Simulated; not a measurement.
**SiNH (singlet): one geometry, many settings at distance Si1–H3 = 1.624 Å**

What do other methods and options give for SiNH (singlet) at this geometry, and how long do they take?

The runs use an electronic-structure code, Gaussian basis; the settings change from run to run.

19 further runs of the same task are left out: 2 for a known fault of the program, 10 that didn't finish, 7 set aside as unsound or not needed.

### Step 1. What is computed

The geometry derives from a PBE0/def2-TZVP stationary point (not a proven minimum). One bond is set to the value named and the two fragments are kept rigid.

3 atoms, charge 0, spin multiplicity 1.

Atoms are counted from 1 here; the program's logs count them from 0.

Bond lengths: Si1–N2 1.557 Å, Si1–H3 1.624 Å. Angles: N2–Si1–H3 180.0°.

### Step 2. HF/def2-SVP

Input file in.yaml:

```yaml
crystal:
  periodic: [false, false, false]
  atoms:
    - {symbol: Si, position_ang: [0.000000, 0.000000, -0.022355]}
    - {symbol: N, position_ang: [0.000000, 0.000000, -1.579290]}
    - {symbol: H, position_ang: [0.000000, 0.000000, 1.601645]}
basis:
  gaussian: {orbitals: def2-SVP}
magnetization: {spin_polarized: false}
hamiltonian: {xc: hf}
scf: {lower_state_search: off}
output: {forces: true, orbitals: {seedname: orbitals}}
```

On the command line:

```bash
$ dft run in.yaml --threads 1 --pin off --events-out ev --progress --plain --max-ram 2393MiB
```

The log of the run:

```text
Functional definition: HF
  name "HF"
  cite "Fock, Z. Phys. 61, 126 (1930) doi:10.1007/BF01340294"
  parent pbe
  exchange = exact_x
  correlation = 0
these checks for a lower state are left out or cut short: stability, starts, cluster_reference, orbital_swaps, neighbouring_geometries, increment
359 factors; integrals over basis functions are off by at most 9.2e-4 eV
mean field evaluation 1: about -9344.0324 eV, gradient 5.0e1 eV
mean field evaluation 2: about -9344.0332 eV, gradient 5.0e1 eV
mean field evaluation 4: about -9350.9924 eV, gradient 4.3e0 eV
mean field evaluation 8: about -9351.1351 eV, gradient 2.9e-1 eV
mean field -9351.13681260 eV, -343.6479394347 hartree, gradient 1.8e-6 eV, S^2 0.000000; 0 other end points of the search recorded, 0 dependent functions left out
the calculation of the forces begins
reference -9351.13681260 eV, -343.6479394347 hartree; 11, 11 occupied and 26, 26 virtual orbitals, 359 factors
Total energy: -9351.13681260 eV, -343.6479394347 hartree
Atom 0 at     0.000000     0.000000    -0.022355 Å, force    -0.000000    -0.000000     0.591103 eV/Å
Atom 1 at     0.000000     0.000000    -1.579290 Å, force     0.000000    -0.000000     1.878716 eV/Å
Atom 2 at     0.000000     0.000000     1.601645 Å, force    -0.000000     0.000000    -2.469819 eV/Å
Dipole moment:     0.000000    -0.000000     1.131559 e Å
Checks for a lower state left out: stability, starts, cluster_reference, orbital_swaps, neighbouring_geometries, increment
```

Wall time 0.18 s (1 thread of Arm Neoverse V1, shared host).

### Step 3. CCSDT(Q) on RHF/6-31G

Changes to in.yaml since step 2:

```diff
@@ -7,6 +7,5 @@
 basis:
-  gaussian: {orbitals: def2-SVP}
+  gaussian: {orbitals: 6-31G}
 magnetization: {spin_polarized: false}
-hamiltonian: {xc: hf}
-scf: {lower_state_search: off}
-output: {forces: true, orbitals: {seedname: orbitals}}
+correlation: {method: ccsdt_q, electrons: all}
+scf: {lower_state_search: light}
```

The command is unchanged.

The log of the run, cut to the lines that bear on the results:

```text
Functional definition: HF
  name "HF"
  cite "Fock, Z. Phys. 61, 126 (1930) doi:10.1007/BF01340294"
  parent pbe
[...]
507 factors; integrals over basis functions are off by at most 6.8e-8 eV
[...]
mean field -9352.86624281 eV, -343.7114948227 hartree, gradient 3.5e-6 eV, S^2 0.000000; 0 other end points of the search recorded, 0 dependent functions left out; unrestricted orbitals would lower it
reference -9352.86624281 eV, -343.7114948227 hartree; 11, 11 occupied and 13, 13 virtual orbitals, 507 factors
second order -6.58100378 eV of doubles, -0.00000000 eV of singles
cycle   1  -5.40609182 eV  change     1.2e0 eV  update   2.0e-1
[...]
cycle  17  -6.54209501 eV  change    1.5e-6 eV  update   6.9e-7
perturbative correction -0.08269647 eV, -0.0030390391 hartree
Total energy: -9359.49103428 eV, -343.9549514190 hartree
```

It took 3.6 s on 1 thread of Arm Neoverse V1, shared host.

From the report: correlation -6.6248 eV; T1 0.019; largest double amplitude 0.15.

### Step 4. NEVPT4(SD)(6,4)/6-31G

Changes to in.yaml since step 3:

```diff
@@ -8,4 +8,2 @@
   gaussian: {orbitals: 6-31G}
-magnetization: {spin_polarized: false}
-correlation: {method: ccsdt_q, electrons: all}
-scf: {lower_state_search: light}
+correlation: {method: fic_nevpt4_sd, electrons: outside_noble_gas, active_space: {window: {electrons: 6, orbitals: 4}, states: [{multiplicity: 1, weights: [1, 1, 0.5, 1]}, {multiplicity: 3, weights: [1]}]}}
```

Same command.

The log of the run, cut to the lines that bear on the results:

```text
Functional definition: HF
  name "HF"
  cite "Fock, Z. Phys. 61, 126 (1930) doi:10.1007/BF01340294"
  parent pbe
[...]
507 factors; integrals over basis functions are off by at most 6.8e-8 eV
[...]
mean field -9352.86624281 eV, -343.7114948227 hartree, gradient 3.5e-6 eV, S^2 0.000000; 0 other end points of the search recorded, 0 dependent functions left out; unrestricted orbitals would lower it
reference -9352.86624281 eV, -343.7114948227 hartree; 11, 11 occupied and 13, 13 virtual orbitals, 507 factors
state -9352.64949232 eV, -343.7035293892 hartree
state -9349.83698937 eV, -343.6001718124 hartree
state -9349.81674688 eV, -343.5994279146 hartree
state -9346.63555894 eV, -343.4825214139 hartree
state -9352.64949232 eV, -343.7035293892 hartree; corrected -9359.18931348 eV, -343.9438633840 hartree
state -9349.83698937 eV, -343.6001718124 hartree; corrected -9354.63705372 eV, -343.7765709234 hartree
state -9349.81674688 eV, -343.5994279146 hartree; corrected -9354.62911552 eV, -343.7762792002 hartree
state -9346.63555894 eV, -343.4825214139 hartree; corrected -9359.04544351 eV, -343.9385762601 hartree
state -9350.59843558 eV, -343.6281544444 hartree
state -9350.59843558 eV, -343.6281544444 hartree; corrected -9355.16939480 eV, -343.7961340973 hartree
WARN: the results are in doubt because a perturber of the state at -9346.63555894 eV, -343.4825214139 hartree has the amplitude 0.70; its orbitals belong in the active space
Total energy: -9356.74572517 eV, -343.8540631700 hartree
In doubt: a perturber of the state at -9346.63555894 eV, -343.4825214139 hartree has the amplitude 0.70; its orbitals belong in the active space
```

Wall time 0.9 s (1 thread of Arm Neoverse V1, shared host).

From the report: 6 determinants; active occupations (of the averaged states) 1.78, 1.78, 1.66, 0.78. The program marks this result as in doubt; its last lines say why.

### Step 5. NEVPT2(6,5)/6-31G

Input file in.yaml:

```yaml
crystal:
  periodic: [false, false, false]
  atoms:
    - {symbol: Si, position_ang: [0.000000, 0.000000, -0.022355]}
    - {symbol: N, position_ang: [0.000000, 0.000000, -1.579290]}
    - {symbol: H, position_ang: [0.000000, 0.000000, 1.601645]}
basis:
  gaussian: {orbitals: 6-31G, fitting: {mean_field: def2-universal-jkfit}}
hamiltonian: {pseudopotentials: {relativity: none}}
correlation: {method: sc_nevpt2, electrons: outside_noble_gas, active_space: {window: {electrons: 6, orbitals: 5}, states: [{multiplicity: 1, weights: [0.5, 1]}, {multiplicity: 3, weights: [1]}], root: 0}}
output: {forces: true}
```

The command is unchanged.

The log of the run, cut to the lines that bear on the results:

```text
Functional definition: HF
  name "HF"
  cite "Fock, Z. Phys. 61, 126 (1930) doi:10.1007/BF01340294"
  parent pbe
[...]
223 factors; integrals over basis functions are off by at most 9.0e-2 eV
[...]
mean field -9352.86558501 eV, -343.7114706491 hartree, gradient 1.2e-6 eV, S^2 0.000000; 0 other end points of the search recorded, 0 dependent functions left out; unrestricted orbitals would lower it
reference -9352.86558501 eV, -343.7114706491 hartree; 11, 11 occupied and 13, 13 virtual orbitals, 223 factors
state -9354.20503986 eV, -343.7606947069 hartree
state -9351.39162090 eV, -343.6573034671 hartree
state -9354.20503986 eV, -343.7606947069 hartree; corrected -9357.97351248 eV, -343.8991835214 hartree
state -9351.39162090 eV, -343.6573034671 hartree; corrected -9354.21753649 eV, -343.7611539496 hartree
state -9351.80070264 eV, -343.6723369438 hartree
[...]
state -9351.43632550 eV, -343.6589463309 hartree
state -9351.43632550 eV, -343.6589463309 hartree; corrected -9355.14661308 eV, -343.7952968847 hartree
state -9354.74437261 eV, -343.7805148200 hartree; corrected -9358.89983224 eV, -343.9332251446 hartree
state -9350.51122687 eV, -343.6249495834 hartree; corrected -9354.42944220 eV, -343.7689413410 hartree
state -9351.43632550 eV, -343.6589463309 hartree; corrected -9355.14661308 eV, -343.7952968847 hartree
[...]
WARN: the results are in doubt because another end's mean lies 0.390 eV lower, and its corrected mean 0.457 eV higher
Total energy: -9358.89983224 eV, -343.9332251446 hartree
Atom 0 at     0.000000     0.000000    -0.022355 Å, force    -0.000000     0.000000     5.844175 eV/Å
Atom 1 at     0.000000     0.000000    -1.579290 Å, force     0.000000    -0.000000    -4.555501 eV/Å
Atom 2 at     0.000000     0.000000     1.601645 Å, force     0.000000    -0.000000    -1.288675 eV/Å
Dipole moment:     0.000000    -0.000000     0.756351 e Å
In doubt: another end's mean lies 0.390 eV lower, and its corrected mean 0.457 eV higher
```

Run time: 0.9 s. Hardware: 1 thread of Arm Neoverse V1, shared host.

From the report: 52 determinants; active occupations (of the averaged states) 1.97, 1.94, 1.17, 0.47, 0.44. The program marks this result as in doubt; its last lines say why.

### Step 6. CCSD on RHF/6-31G

Input file in.yaml:

```yaml
crystal:
  periodic: [false, false, false]
  atoms:
    - {symbol: Si, position_ang: [0.000000, 0.000000, -0.022355]}
    - {symbol: N, position_ang: [0.000000, 0.000000, -1.579290]}
    - {symbol: H, position_ang: [0.000000, 0.000000, 1.601645]}
basis:
  gaussian: {orbitals: 6-31G}
magnetization: {spin_polarized: false}
correlation: {method: ccsd, electrons: valence}
accuracy: high
scf: {omitted_lower_state_checks: [cluster_reference]}
```

Same command.

The log of the run, cut to the lines that bear on the results:

```text
Functional definition: HF
  name "HF"
  cite "Fock, Z. Phys. 61, 126 (1930) doi:10.1007/BF01340294"
  parent pbe
[...]
521 factors; integrals over basis functions are off by at most 3.1e-9 eV
[...]
mean field -9352.86624284 eV, -343.7114948239 hartree, gradient 3.1e-8 eV, S^2 0.000000; 0 other end points of the search recorded, 0 dependent functions left out; unrestricted orbitals would lower it
6 core orbitals not correlated: weight in the atoms' cores, before any rotation towards them, 1.000 or more for the frozen orbitals, at most 0.000 for the correlated occupied ones
reference -9352.86624284 eV, -343.7114948239 hartree; 5, 5 occupied and 13, 13 virtual orbitals, 521 factors
second order -6.44916215 eV of doubles, -0.00000000 eV of singles
cycle   1  -5.29054426 eV  change     1.2e0 eV  update   1.8e-1
[...]
cycle  24  -6.08615145 eV  change   2.9e-10 eV  update  3.0e-10
WARN: the results are in doubt because among natural orbitals full CI differs from the method by -0.175 eV
Total energy: -9358.95239429 eV, -343.9351567644 hartree
In doubt: among natural orbitals full CI differs from the method by -0.175 eV
Checks for a lower state left out: cluster_reference
```

Run time: 0.39 s. Hardware: 1 thread of Arm Neoverse V1, shared host.

From the report: correlation -6.0862 eV; T1 0.030; largest double amplitude 0.14. The program marks this result as in doubt; its last lines say why.

### Step 7. NEVPT2(4,3)/def2-SVP

Input file in.yaml:

```yaml
crystal:
  periodic: [false, false, false]
  atoms:
    - {symbol: Si, position_ang: [0.000000, 0.000000, -0.022355]}
    - {symbol: N, position_ang: [0.000000, 0.000000, -1.579290]}
    - {symbol: H, position_ang: [0.000000, 0.000000, 1.601645]}
basis:
  gaussian: {orbitals: def2-SVP}
correlation: {method: sc_nevpt2, electrons: valence, active_space: {window: {electrons: 4, orbitals: 3}, states: [{multiplicity: 1, weights: [1, 0.5, 1, 1]}, {multiplicity: 3, weights: [1]}], root: 2}}
```

Launched as before.

The log of the run, cut to the lines that bear on the results:

```text
Functional definition: HF
  name "HF"
  cite "Fock, Z. Phys. 61, 126 (1930) doi:10.1007/BF01340294"
  parent pbe
[...]
594 factors; integrals over basis functions are off by at most 1.8e-7 eV
[...]
mean field -9351.13686856 eV, -343.6479414913 hartree, gradient 1.8e-6 eV, S^2 0.000000; 0 other end points of the search recorded, 0 dependent functions left out; unrestricted orbitals would lower it
reference -9351.13686856 eV, -343.6479414913 hartree; 11, 11 occupied and 26, 26 virtual orbitals, 594 factors
state -9350.27500495 eV, -343.6162685877 hartree
state -9348.26818853 eV, -343.5425194448 hartree
state -9348.23296988 eV, -343.5412251831 hartree
state -9343.11273123 eV, -343.3530598834 hartree
state -9350.27500495 eV, -343.6162685877 hartree; corrected -9360.34685121 eV, -343.9864021111 hartree
state -9348.26818853 eV, -343.5425194448 hartree; corrected -9354.71911017 eV, -343.7795864426 hartree
state -9348.23296988 eV, -343.5412251831 hartree; corrected -9354.65967699 eV, -343.7774023134 hartree
state -9343.11273123 eV, -343.3530598834 hartree; corrected -9349.51558492 eV, -343.5883604166 hartree
state -9349.21554045 eV, -343.5773339856 hartree
state -9349.21554045 eV, -343.5773339856 hartree; corrected -9355.42793722 eV, -343.8056353559 hartree
an earlier search ended where averaged states of different weights were degenerate, so these states were given the mean of their weights and the orbitals were optimised with it; in the result, neighbours among these states lie up to 3.5e-2 eV apart
Total energy: -9354.65967699 eV, -343.7774023134 hartree
```

It took 1.4 s on 1 thread of Arm Neoverse V1, shared host.

From the report: 5 determinants; active occupations (of the averaged states) 1.58, 1.42, 1.00.

### Step 8. CCSD on UHF/STO-3G

Input file in.yaml:

```yaml
crystal:
  periodic: [false, false, false]
  atoms:
    - {symbol: Si, position_ang: [0.000000, 0.000000, -0.022355]}
    - {symbol: N, position_ang: [0.000000, 0.000000, -1.579290]}
    - {symbol: H, position_ang: [0.000000, 0.000000, 1.601645]}
basis:
  gaussian: {orbitals: STO-3G}
magnetization: {spin_polarized: true, initial_magnetization: 0}
correlation: {method: ccsd, electrons: all}
```

Same command.

The log of the run, cut to the lines that bear on the results:

```text
Functional definition: HF
  name "HF"
  cite "Fock, Z. Phys. 61, 126 (1930) doi:10.1007/BF01340294"
  parent pbe
[...]
171 factors; integrals over basis functions are off by at most 3.4e-5 eV
[...]
mean field -9245.06047358 eV, -339.7497058771 hartree, gradient 1.3e-6 eV, S^2 1.188821; 8 other end points of the search recorded, 0 dependent functions left out
determinant -9245.06047358 eV, -339.7497058771 hartree, with singles and doubles -9249.41847130 eV, -339.9098593391 hartree
determinant -9241.81025187 eV, -339.6302624321 hartree, with singles and doubles -9244.50707745 eV, -339.7293689445 hartree
determinant -9243.91561143 eV, -339.7076329689 hartree, with singles and doubles -9249.43752779 eV, -339.9105596522 hartree
determinant -9245.06047358 eV, -339.7497058771 hartree, with singles and doubles -9249.48579733 eV, -339.9123335251 hartree
determinant -9243.91561143 eV, -339.7076329689 hartree, with singles and doubles -9249.44252842 eV, -339.9107434222 hartree
reference -9245.06047358 eV, -339.7497058771 hartree; 11, 11 occupied and 4, 4 virtual orbitals, 171 factors
second order -2.12934680 eV of doubles, -0.00000000 eV of singles
cycle   1  -4.42532242 eV  change    1.3e-6 eV  update   1.7e-6
WARN: the results are in doubt because among natural orbitals full CI differs from the method by -0.225 eV
Total energy: -9249.48579600 eV, -339.9123334764 hartree
In doubt: among natural orbitals full CI differs from the method by -0.225 eV
```

Run time: 0.78 s. Hardware: 1 thread of Arm Neoverse V1, shared host.

From the report: ⟨S²⟩ of the determinant 1.189 (pure singlet: 0.00); correlation -4.4253 eV; T1 0.091; largest double amplitude 0.23. The determinant is far from a pure spin state, so its energy mixes those of several spin states (harmless only where they are near-degenerate, as at dissociation). Mind the lines of doubt at the end of the log.

### Step 9. BCCD/def2-SVP

Changes to in.yaml since step 8:

```diff
@@ -7,4 +7,7 @@
 basis:
-  gaussian: {orbitals: STO-3G}
+  gaussian: {orbitals: def2-SVP}
 magnetization: {spin_polarized: true, initial_magnetization: 0}
-correlation: {method: ccsd, electrons: all}
+hamiltonian: {xc: {name: r2SCAN}}
+correlation: {method: bccd, electrons: outside_noble_gas, diis_vectors: 12}
+accuracy: high
+scf: {omitted_lower_state_checks: [cluster_reference]}
```

The command is unchanged.

The log of the run, cut to the lines that bear on the results:

```text
Functional definition: r2SCAN
  name "r2SCAN"
  cite "Furness, Kaplan, Ning, Perdew & Sun, J. Phys. Chem. Lett. 11, 8208 (2020) doi:10.1021/acs.jpclett.0c02405"
  cite "Furness, Kaplan, Ning, Perdew & Sun, J. Phys. Chem. Lett. 11, 9248 (2020) doi:10.1021/acs.jpclett.0c03077"
  parent r2scan
[...]
653 factors; integrals over basis functions are off by at most 3.9e-9 eV
[...]
mean field -9374.63312203 eV, -344.5114128800 hartree, gradient 1.7e-8 eV, S^2 0.000000; 2 other end points of the search recorded, 0 dependent functions left out
6 core orbitals not correlated: weight in the atoms' cores, before any rotation towards them, 1.000 or more for the frozen orbitals, at most 0.000 for the correlated occupied ones
reference -9350.61267725 eV, -343.6286778160 hartree; 5, 5 occupied and 26, 26 virtual orbitals, 653 factors
second order -9.16967494 eV of doubles, -0.37792425 eV of singles
cycle   1  -7.25884516 eV  change     2.3e0 eV  update   2.5e-1
[...]
cycle  25  -8.49642816 eV  change   9.3e-11 eV  update  1.2e-10
WARN: the results are in doubt because among natural orbitals full CI differs from the method by -0.181 eV
Total energy: -9359.10910540 eV, -343.9409157916 hartree
In doubt: among natural orbitals full CI differs from the method by -0.181 eV
Checks for a lower state left out: cluster_reference
```

Wall time 6 s (1 thread of Arm Neoverse V1, shared host).

From the report: ⟨S²⟩ of the determinant 0.000 (pure singlet: 0.00); correlation -8.4964 eV; largest double amplitude 0.12. The program marks this result as in doubt; its last lines say why.

### Step 10. CCSDT(Q)/B on RHF/6-31G

Input file in.yaml:

```yaml
crystal:
  periodic: [false, false, false]
  atoms:
    - {symbol: Si, position_ang: [0.000000, 0.000000, -0.022355]}
    - {symbol: N, position_ang: [0.000000, 0.000000, -1.579290]}
    - {symbol: H, position_ang: [0.000000, 0.000000, 1.601645]}
basis:
  gaussian: {orbitals: 6-31G}
magnetization: {spin_polarized: false}
correlation: {method: ccsdt_q_b, electrons: outside_noble_gas, diis_vectors: 4}
output: {forces: true}
```

Same command.

The log of the run, cut to the lines that bear on the results:

```text
Functional definition: HF
  name "HF"
  cite "Fock, Z. Phys. 61, 126 (1930) doi:10.1007/BF01340294"
  parent pbe
[...]
507 factors; integrals over basis functions are off by at most 6.8e-8 eV
[...]
mean field -9352.86624281 eV, -343.7114948227 hartree, gradient 3.5e-6 eV, S^2 0.000000; 0 other end points of the search recorded, 0 dependent functions left out; unrestricted orbitals would lower it
6 core orbitals not correlated: weight in the atoms' cores, before any rotation towards them, 1.000 or more for the frozen orbitals, at most 0.000 for the correlated occupied ones
reference -9352.86624281 eV, -343.7114948227 hartree; 5, 5 occupied and 13, 13 virtual orbitals, 507 factors
second order -6.44916217 eV of doubles, -0.00000000 eV of singles
cycle   1  -5.29054402 eV  change     1.2e0 eV  update   2.0e-1
[...]
cycle  21  -6.41965023 eV  change    8.6e-7 eV  update   6.1e-7
perturbative correction -0.07454562 eV, -0.0027395010 hartree
[...]
Total energy: -9359.36043866 eV, -343.9501521184 hartree
Atom 0 at     0.000000     0.000000    -0.022355 Å, force     0.000000     0.000000     6.300013 eV/Å
Atom 1 at     0.000000     0.000000    -1.579290 Å, force    -0.000000     0.000000    -4.989462 eV/Å
Atom 2 at     0.000000     0.000000     1.601645 Å, force    -0.000000    -0.000000    -1.310552 eV/Å
Dipole moment:    -0.000000    -0.000000     0.771546 e Å
```

Run time: 4.7 s. Hardware: 1 thread of Arm Neoverse V1, shared host.

From the report: correlation -6.4942 eV; T1 0.028; largest double amplitude 0.15.

### Step 11. All runs side by side

Where basis and cores are those of an earlier FCI/6-31G run (-9359.3552 eV), and the state is the same kind, the miss against it is given. † marks a result that the program doubts.

| level | correlated | functions | energy (eV) | from FCI (meV) | time |
| --- | --- | --- | --- | --- | --- |
| HF/def2-SVP |  | 37 | -9351.1368 |  | 0.18 s |
| CCSDT(Q) on RHF/6-31G | all | 24 | -9359.4910 |  | 3.6 s |
| NEVPT4(SD)(6,4)/6-31G (mean of several states) † | outside noble gas | 24 | -9356.7457 |  | 0.9 s |
| NEVPT2(6,5)/6-31G (lowest root of an average) † | outside noble gas | 24 | -9358.8998 |  | 0.9 s |
| CCSD on RHF/6-31G † | valence | 24 | -9358.9524 | 402.9 | 0.39 s |
| NEVPT2(4,3)/def2-SVP (excited root 2 of an average) | valence | 37 | -9354.6597 |  | 1.4 s |
| CCSD on UHF/STO-3G † | all | 15 | -9249.4858 |  | 0.78 s |
| BCCD/def2-SVP (on r2SCAN orbitals) † | outside noble gas | 37 | -9359.1091 |  | 6 s |
| CCSDT(Q)/B on RHF/6-31G | outside noble gas | 24 | -9359.3604 | -5.2 | 4.7 s |

### Step 12. What came out

| quantity | value |
| --- | --- |
| runs | 9 |
| quickest | HF/def2-SVP, 0.18 s |
| slowest | BCCD/def2-SVP (on r2SCAN orbitals) †, 6 s |

In words: Total energies in different bases, with other cores or another treatment of relativity can't be set against each other. BCCD/def2-SVP (on r2SCAN orbitals) † took 34 times as long as HF/def2-SVP; the jobs differ in more than the method. Among the correlated runs with a miss given, it spans -5 to +403 meV.
